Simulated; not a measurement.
**BH₂O (doublet): trial inputs and their diagnosis at distance O2–H4 = 1.332 Å**

2 inputs are run for BH₂O (doublet) as typed; the log has to tell whether the result can be used and what must change.

The runs use an electronic-structure code, Gaussian basis; the settings change from run to run.

### 1 What is computed

The geometry derives from a PBE0/def2-TZVP stationary point (not a proven minimum). One bond is set to the value named and the two fragments are kept rigid.

4 atoms, charge 0, spin multiplicity 2.

Atoms are counted from 1 here; the program's logs count them from 0.

Bond lengths: B1–O2 1.333 Å, B1–H3 1.201 Å. Angles: O2–B1–H3 121.0°.

### 2 Try 1

in.yaml

```yaml
crystal:
  periodic: [false, false, false]
  atoms:
    - {symbol: B, position_ang: [0.000000, -0.228831, 0.750249]}
    - {symbol: O, position_ang: [0.000000, 0.170329, -0.521639]}
    - {symbol: H, position_ang: [0.000000, 0.568570, 1.647896]}
    - {symbol: H, position_ang: [0.000000, -0.817863, -1.414780]}
basis:
  gaussian: {orbitals: cc-pVDZ}
magnetization: {spin_polarized: false, initial_magnetization: 2}
correlation: {method: ccsdt, electrons: outside_noble_gas}
scf: {lower_state_search: off}
```

Command:

```console
$ dft run in.yaml --threads 1 --pin off --events-out ev --progress --plain --max-ram 2393MiB
```

Output:

```text
Error: a molecule whose nuclei and cores have a total charge of 15 cannot have a net charge of 0 together with 2 unpaired electrons
```

Wall time 0.03 s (1 thread of Arm Neoverse V1, shared host).

Diagnosis: The run was refused. The number of unpaired electrons doesn't fit the electron count. To mend it, make charge and initial_magnetization agree.

### 3 Try 2

in.yaml

```yaml
crystal:
  periodic: [false, false, false]
  atoms:
    - {symbol: B, position_ang: [0.000000, -0.228831, 0.750249]}
    - {symbol: O, position_ang: [0.000000, 0.170329, -0.521639]}
    - {symbol: H, position_ang: [0.000000, 0.568570, 1.647896]}
    - {symbol: H, position_ang: [0.000000, -0.817863, -1.414780]}
basis:
  gaussian: {orbitals: cc-pVDZ}
magnetization: {spin_polarized: false, initial_magnetization: 1}
correlation: {method: sc_nevpt2, electrons: outside_noble_gas, active_space: {window: {electrons: 3, orbitals: 3}, states: [{multiplicity: 2, irrep: 12, weights: [1]}]}}
accuracy: high
```

Same command.

Output:

```text
Functional definition: HF
  name "HF"
  cite "Fock, Z. Phys. 61, 126 (1930) doi:10.1007/BF01340294"
  parent pbe
  exchange = exact_x
  correlation = 0
the irreps are read with x along [0.000, 1.000, 0.000], y along [0.000, 0.000, 1.000] and z along [1.000, 0.000, 0.000] of the geometry given
791 factors; integrals over basis functions are off by at most 2.9e-9 eV
mean field evaluation 1: about -2735.4862 eV, gradient 2.9e1 eV
mean field evaluation 2: about -2735.4877 eV, gradient 2.9e1 eV
mean field evaluation 4: about -2737.8494 eV, gradient 2.7e0 eV
mean field evaluation 8: about -2737.9208 eV, gradient 7.6e-4 eV
mean field evaluation 16: about -2737.7403 eV, gradient 2.3e0 eV
mean field -2737.92076242 eV, -100.6167321894 hartree, gradient 2.0e-8 eV, S^2 0.750000; 1 other end points of the search recorded, 0 dependent functions left out
reference -2737.92076242 eV, -100.6167321894 hartree; 8, 7 occupied and 30, 31 virtual orbitals, 791 factors
Error: the irrep 12 is not accepted for these orbitals, which take A', A'', or 1 to 2
```

Run time: 0.3 s. Hardware: 1 thread of Arm Neoverse V1, shared host.

**Diagnosis.** The run stopped with an error. The symmetry label isn't in the molecule's group. Cure: name an irrep that the log lists.

### 4 Summary

```csv
try,level,ended,cause,time
1,CCSDT on ROHF/cc-pVDZ,refused,the number of unpaired electrons doesn't fit the electron count,0.03 s
2,"NEVPT2(3,3)/cc-pVDZ",stopped by an error,the symmetry label isn't in the molecule's group,0.3 s
```

1 refused, 1 stopped by an error.
